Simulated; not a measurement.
# BH₃ (triplet): one geometry, many settings at distance B1–H4 = 2.831 Å

What do other methods and options give for BH₃ (triplet) at this geometry, and how long do they take?

Computed with an electronic-structure code, Gaussian basis. Level: the settings change from run to run.

18 further runs of the same task are left out: 14 that didn't finish, 4 set aside as unsound or not needed.

## (1) The geometry

The geometry derives from a PBE0/def2-TZVP stationary point (not a proven minimum). One bond is set to the value named and the two fragments are kept rigid.

4 atoms, charge 0, spin multiplicity 3.

Atoms are counted from 1 here; the program's logs count them from 0.

Bond lengths: B1–H2 1.281 Å, B1–H3 1.186 Å. Angles: H2–B1–H3 117.7°.

## (2) NEVPT4(SD)(2,3)/cc-pVDZ

in.yaml reads:

```yaml
crystal:
  periodic: [false, false, false]
  atoms:
    - {symbol: B, position_ang: [-0.152464, 0.047542, 0.184351]}
    - {symbol: H, position_ang: [0.273846, 0.586620, -0.896588]}
    - {symbol: H, position_ang: [0.571915, 0.047486, 1.123921]}
    - {symbol: H, position_ang: [0.789547, -1.144028, -2.204653]}
basis:
  gaussian: {orbitals: cc-pVDZ}
magnetization: {spin_polarized: false, initial_magnetization: 2}
correlation: {method: fic_nevpt4_sd, electrons: outside_noble_gas, active_space: {window: {electrons: 2, orbitals: 3}}}
accuracy: high
```

The run is started by

```bash
> dft run in.yaml --threads 1 --pin off --events-out ev --progress --plain --max-ram 2393MiB
```

Standard output:

```text
Functional definition: HF
  name "HF"
  cite "Fock, Z. Phys. 61, 126 (1930) doi:10.1007/BF01340294"
  parent pbe
  exchange = exact_x
  correlation = 0
587 factors; integrals over basis functions are off by at most 3.3e-9 eV
mean field evaluation 1: about -712.7352 eV, gradient 9.9e0 eV
mean field evaluation 2: about -712.7359 eV, gradient 9.9e0 eV
mean field evaluation 4: about -714.1357 eV, gradient 5.2e-1 eV
mean field evaluation 8: about -714.1391 eV, gradient 5.1e-4 eV
mean field -714.13913559 eV, -26.2441291719 hartree, gradient 1.3e-8 eV, S^2 2.000000; 0 other end points of the search recorded, 0 dependent functions left out
reference -714.13913559 eV, -26.2441291719 hartree; 5, 3 occupied and 24, 26 virtual orbitals, 587 factors
state -714.13913559 eV, -26.2441291719 hartree
state -714.13913559 eV, -26.2441291719 hartree; corrected -716.56241711 eV, -26.3331831252 hartree
WARN: 1 active orbitals are nearly empty or full. The corrections depend on them more than the energy does, and are more stable in an active space without them
Total energy: -716.56241711 eV, -26.3331831252 hartree
```

Wall time 0.33 s (1 thread of Arm Neoverse V2, shared host).

From the report: 9 determinants; active occupations 1.00, 1.00, 0.00. The report marks this result as in doubt.

## (3) MRCISD+Q(relaxed)(4,3)/cc-pVDZ

in.yaml: that of step 2 with these lines changed.

```diff
@@ -10,3 +10,3 @@
 magnetization: {spin_polarized: false, initial_magnetization: 2}
-correlation: {method: fic_nevpt4_sd, electrons: outside_noble_gas, active_space: {window: {electrons: 2, orbitals: 3}}}
-accuracy: high
+correlation: {method: fic_mrcisd_q_relaxed, electrons: all, active_space: {window: {electrons: 4, orbitals: 3}}}
+scf: {lower_state_search: light}
```

Same command.

Standard output:

```text
Functional definition: HF
  name "HF"
  cite "Fock, Z. Phys. 61, 126 (1930) doi:10.1007/BF01340294"
  parent pbe
  exchange = exact_x
  correlation = 0
262 factors; integrals over basis functions are off by at most 1.0e-3 eV
mean field evaluation 1: about -712.7352 eV, gradient 9.9e0 eV
mean field evaluation 2: about -712.7359 eV, gradient 9.9e0 eV
mean field evaluation 4: about -714.1357 eV, gradient 5.2e-1 eV
mean field evaluation 8: about -714.1391 eV, gradient 5.1e-4 eV
mean field -714.13909693 eV, -26.2441277512 hartree, gradient 2.6e-6 eV, S^2 2.000000; 0 other end points of the search recorded, 0 dependent functions left out
reference -714.13909693 eV, -26.2441277512 hartree; 5, 3 occupied and 24, 26 virtual orbitals, 262 factors
state -714.13909693 eV, -26.2441277512 hartree
contracted CI cycle   1: correlation 0.00000000 eV, 0.0000000000 hartree, residual 1.23e1 eV
contracted CI cycle   2: correlation -2.33392990 eV, -0.0857703419 hartree, residual 2.09e0 eV
contracted CI cycle   3: correlation -2.40036197 eV, -0.0882116753 hartree, residual 5.81e-1 eV
contracted CI cycle   4: correlation -2.40621876 eV, -0.0884269083 hartree, residual 2.23e-1 eV
contracted CI cycle   5: correlation -2.40724409 eV, -0.0884645886 hartree, residual 9.02e-2 eV
contracted CI cycle   6: correlation -2.40740712 eV, -0.0884705797 hartree, residual 3.05e-2 eV
contracted CI cycle   7: correlation -2.40742602 eV, -0.0884712745 hartree, residual 1.08e-2 eV
contracted CI cycle   8: correlation -2.40742832 eV, -0.0884713591 hartree, residual 4.01e-3 eV
contracted CI cycle   9: correlation -2.40742867 eV, -0.0884713716 hartree, residual 1.57e-3 eV
contracted CI cycle  10: correlation -2.40742873 eV, -0.0884713739 hartree, residual 8.05e-4 eV
state -714.13909693 eV, -26.2441277512 hartree; corrected -716.66744578 eV, -26.3370428579 hartree
WARN: 1 active orbitals are nearly empty or full. The corrections depend on them more than the energy does, and are more stable in an active space without them
Total energy: -716.66744578 eV, -26.3370428579 hartree
```

Run time: 0.3 s. Hardware: 1 thread of Arm Neoverse V2, shared host.

From the report: 9 determinants; active occupations 2.00, 1.00, 1.00. The report marks this result as in doubt.

## (4) BCCD/cc-pVDZ

in.yaml: that of step 3 with these lines changed.

```diff
@@ -9,4 +9,6 @@
   gaussian: {orbitals: cc-pVDZ}
-magnetization: {spin_polarized: false, initial_magnetization: 2}
-correlation: {method: fic_mrcisd_q_relaxed, electrons: all, active_space: {window: {electrons: 4, orbitals: 3}}}
+magnetization: {spin_polarized: true, initial_magnetization: 2}
+hamiltonian: {xc: {name: PBE}}
+correlation: {method: bccd, electrons: all}
+accuracy: high
 scf: {lower_state_search: light}
```

The command is unchanged.

Standard output:

```text
Functional definition: PBE
  name "PBE"
  cite "Perdew, Burke & Ernzerhof, Phys. Rev. Lett. 77, 3865 (1996) doi:10.1103/PhysRevLett.77.3865"
  parent pbe
  parameter kappa = 0.804
  parameter beta = 0.06672455060314922
  exchange = pbe_x(kappa = kappa, mu = beta*pi^2/3)
  correlation = pbe_c(beta = beta)
587 factors; integrals over basis functions are off by at most 3.3e-9 eV
mean field evaluation 1: about -716.3428 eV, gradient 1.0e1 eV
mean field evaluation 2: about -716.3409 eV, gradient 1.0e1 eV
mean field evaluation 4: about -717.5159 eV, gradient 9.7e-1 eV
mean field evaluation 8: about -717.5249 eV, gradient 1.2e-2 eV
mean field evaluation 16: about -717.5249 eV, gradient 8.6e-7 eV
mean field -717.52493819 eV, -26.3685551225 hartree, gradient 8.3e-9 eV, S^2 2.002187; 0 other end points of the search recorded, 0 dependent functions left out
reference -713.99343013 eV, -26.2387745953 hartree; 5, 3 occupied and 24, 26 virtual orbitals, 587 factors
second order -1.94812987 eV of doubles, -0.13372815 eV of singles
cycle   1  -2.46915884 eV  change   -3.9e-1 eV  update   4.2e-2
cycle   2  -2.59945241 eV  change   -1.3e-1 eV  update   1.5e-2
cycle   3  -2.60597596 eV  change   -6.5e-3 eV  update   4.3e-3
cycle   4  -2.60656088 eV  change   -5.8e-4 eV  update   1.5e-3
cycle   5  -2.60642467 eV  change    1.4e-4 eV  update   5.7e-4
cycle   6  -2.60651981 eV  change   -9.5e-5 eV  update   2.3e-4
cycle   7  -2.60657429 eV  change   -5.4e-5 eV  update   1.2e-4
cycle   8  -2.60656642 eV  change    7.9e-6 eV  update   6.2e-5
cycle   9  -2.60655838 eV  change    8.0e-6 eV  update   2.8e-5
cycle  10  -2.60656212 eV  change   -3.7e-6 eV  update   1.3e-5
cycle  11  -2.60656392 eV  change   -1.8e-6 eV  update   7.1e-6
cycle  12  -2.60656442 eV  change   -5.0e-7 eV  update   4.1e-6
cycle  13  -2.60656447 eV  change   -5.1e-8 eV  update   1.9e-6
cycle  14  -2.60656478 eV  change   -3.1e-7 eV  update   1.3e-6
cycle  15  -2.60656495 eV  change   -1.7e-7 eV  update   8.1e-7
cycle  16  -2.60656479 eV  change    1.6e-7 eV  update   4.3e-7
cycle  17  -2.60656462 eV  change    1.7e-7 eV  update   2.2e-7
cycle  18  -2.60656462 eV  change    6.9e-9 eV  update   1.3e-7
cycle  19  -2.60656464 eV  change   -2.5e-8 eV  update   6.7e-8
cycle  20  -2.60656464 eV  change    2.3e-9 eV  update   3.6e-8
cycle  21  -2.60656465 eV  change   -8.2e-9 eV  update   2.3e-8
cycle  22  -2.60656465 eV  change   -3.0e-9 eV  update   1.6e-8
cycle  23  -2.60656464 eV  change    9.3e-9 eV  update   1.2e-8
cycle  24  -2.60656455 eV  change    8.9e-8 eV  update   4.5e-8
cycle  25  -2.60656452 eV  change    2.9e-8 eV  update   1.4e-8
cycle  26  -2.60656452 eV  change    3.5e-9 eV  update   4.7e-9
cycle  27  -2.60656452 eV  change   8.9e-10 eV  update   2.4e-9
cycle  28  -2.60656452 eV  change   5.3e-10 eV  update   1.4e-9
cycle  29  -2.60656452 eV  change  -1.3e-10 eV  update  7.2e-10
Total energy: -716.59999465 eV, -26.3345640746 hartree
```

It took 1.7 s on 1 thread of Arm Neoverse V2, shared host.

From the report: ⟨S²⟩ of the determinant 2.002 (pure triplet: 2.00); correlation -2.6066 eV; largest double amplitude 0.04.

## (5) BCCD/cc-pVDZ

in.yaml: that of step 4 with these lines changed.

```diff
@@ -9,6 +9,5 @@
   gaussian: {orbitals: cc-pVDZ}
-magnetization: {spin_polarized: true, initial_magnetization: 2}
-hamiltonian: {xc: {name: PBE}}
+magnetization: {spin_polarized: false, initial_magnetization: 2}
+hamiltonian: {xc: {name: PBE0}}
 correlation: {method: bccd, electrons: all}
-accuracy: high
-scf: {lower_state_search: light}
+output: {forces: true}
```

Launched as before.

Standard output:

```text
Functional definition: PBE0
  name "PBE0"
  cite "Adamo & Barone, J. Chem. Phys. 110, 6158 (1999) doi:10.1063/1.478522"
  cite "Perdew, Burke & Ernzerhof, Phys. Rev. Lett. 77, 3865 (1996) doi:10.1103/PhysRevLett.77.3865"
  parent pbe
  parameter a = 0.25
  parameter kappa = 0.804
  parameter beta = 0.06672455060314922
  exchange = (1 - a)*pbe_x(kappa = kappa, mu = beta*pi^2/3) + a*exact_x
  correlation = pbe_c(beta = beta)
262 factors; integrals over basis functions are off by at most 1.0e-3 eV
mean field evaluation 1: about -717.1983 eV, gradient 8.3e0 eV
mean field evaluation 2: about -717.1971 eV, gradient 8.3e0 eV
mean field evaluation 4: about -717.8725 eV, gradient 9.0e-1 eV
mean field evaluation 8: about -717.8794 eV, gradient 2.2e-2 eV
mean field evaluation 16: about -717.8794 eV, gradient 3.1e-6 eV
mean field -717.87941162 eV, -26.3815817808 hartree, gradient 3.1e-6 eV, S^2 2.000000; 0 other end points of the search recorded, 0 dependent functions left out
reference -714.04304044 eV, -26.2405977404 hartree; 5, 3 occupied and 24, 26 virtual orbitals, 262 factors
second order -1.93480375 eV of doubles, -0.09636400 eV of singles
cycle   1  -2.41893633 eV  change   -3.9e-1 eV  update   4.2e-2
cycle   2  -2.54936464 eV  change   -1.3e-1 eV  update   1.4e-2
cycle   3  -2.55611603 eV  change   -6.8e-3 eV  update   4.0e-3
cycle   4  -2.55678702 eV  change   -6.7e-4 eV  update   1.4e-3
cycle   5  -2.55673771 eV  change    4.9e-5 eV  update   6.2e-4
cycle   6  -2.55685664 eV  change   -1.2e-4 eV  update   3.2e-4
cycle   7  -2.55694973 eV  change   -9.3e-5 eV  update   1.8e-4
cycle   8  -2.55693536 eV  change    1.4e-5 eV  update   7.8e-5
cycle   9  -2.55692124 eV  change    1.4e-5 eV  update   2.9e-5
cycle  10  -2.55692372 eV  change   -2.5e-6 eV  update   1.2e-5
cycle  11  -2.55692357 eV  change    1.6e-7 eV  update   6.0e-6
cycle  12  -2.55692311 eV  change    4.6e-7 eV  update   3.4e-6
cycle  13  -2.55692268 eV  change    4.3e-7 eV  update   1.5e-6
cycle  14  -2.55692301 eV  change   -3.3e-7 eV  update   7.4e-7
the calculation of the forces begins
Total energy: -716.59996345 eV, -26.3345629277 hartree
Atom 0 at    -0.152464     0.047542     0.184351 Å, force     0.692978     0.884513    -1.719052 eV/Å
Atom 1 at     0.273846     0.586620    -0.896588 Å, force    -0.827863    -0.583319     1.090174 eV/Å
Atom 2 at     0.571915     0.047486     1.123921 Å, force     0.100027    -0.204841     0.696529 eV/Å
Atom 3 at     0.789547    -1.144028    -2.204653 Å, force     0.034858    -0.096354    -0.067650 eV/Å
Dipole moment:     0.059001     0.026181     0.023579 e Å
```

Run time: 1.4 s. Hardware: 1 thread of Arm Neoverse V2, shared host.

From the report: correlation -2.5569 eV; largest double amplitude 0.04.

## (6) NEVPT4(SD)(6,6)/cc-pVDZ

in.yaml: that of step 5 with these lines changed.

```diff
@@ -10,4 +10,2 @@
 magnetization: {spin_polarized: false, initial_magnetization: 2}
-hamiltonian: {xc: {name: PBE0}}
-correlation: {method: bccd, electrons: all}
-output: {forces: true}
+correlation: {method: fic_nevpt4_sd, electrons: outside_noble_gas, active_space: {window: {electrons: 6, orbitals: 6}, states: [{multiplicity: 3, weights: [1, 0.5]}, {multiplicity: 5, weights: [1]}], root: 0}}
```

The command is unchanged.

Standard output:

```text
Functional definition: HF
  name "HF"
  cite "Fock, Z. Phys. 61, 126 (1930) doi:10.1007/BF01340294"
  parent pbe
  exchange = exact_x
  correlation = 0
515 factors; integrals over basis functions are off by at most 1.6e-7 eV
mean field evaluation 1: about -712.7352 eV, gradient 9.9e0 eV
mean field evaluation 2: about -712.7359 eV, gradient 9.9e0 eV
mean field evaluation 4: about -714.1357 eV, gradient 5.2e-1 eV
mean field evaluation 8: about -714.1391 eV, gradient 5.1e-4 eV
mean field -714.13913557 eV, -26.2441291714 hartree, gradient 2.6e-6 eV, S^2 2.000000; 0 other end points of the search recorded, 0 dependent functions left out
reference -714.13913557 eV, -26.2441291714 hartree; 5, 3 occupied and 24, 26 virtual orbitals, 515 factors
state -714.64251436 eV, -26.2626280007 hartree
state -712.86066280 eV, -26.1971461636 hartree
state -714.64251436 eV, -26.2626280007 hartree; corrected -716.54005492 eV, -26.3323613299 hartree
state -712.86066280 eV, -26.1971461636 hartree; corrected -714.82680544 eV, -26.2694005728 hartree
state -709.76967033 eV, -26.0835542856 hartree
state -709.76967033 eV, -26.0835542856 hartree; corrected -711.67344961 eV, -26.1535168835 hartree
Total energy: -716.54005492 eV, -26.3323613299 hartree
```

Run time: 0.87 s. Hardware: 1 thread of Arm Neoverse V2, shared host.

From the report: 400 determinants; active occupations (of the averaged states) 1.97, 1.59, 1.00, 0.81, 0.61, 0.02.

(Continued in part 2 of 2.)
